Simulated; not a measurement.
**Question.** ZnTe (zinc blende, F-43m) is relaxed with PBE (plane waves, PAW). What lattice parameters of the conventional cell result?

**Answer.** a = 6.179 Å.

**Question.** Is it a metal or does it have a gap at this level?

**Answer.** A gap of 1.08 eV, direct.

Measured, for comparison: gap (eV) 2.43 [direct; static lattice; as given in Anna Miglio, Véronique Brousseau-Couture, Emile Godbout et al., npj Computational Materials (2020), arXiv:2011.12765] against 1.08 (no spin–orbit coupling); a (Å) 6.104 [room temperature; as given in Martin Albrecht, Beate Paulus, Hermann Stoll, Physical review. B, Condensed matter (1997), arXiv:cond-mat/9706128] against 6.179. The calculation is for a static lattice.

Symmetry was held in the PBE relaxation. Spin–orbit coupling is left out wherever it is not named.

Potentials: the later of the program's two PAW sets.
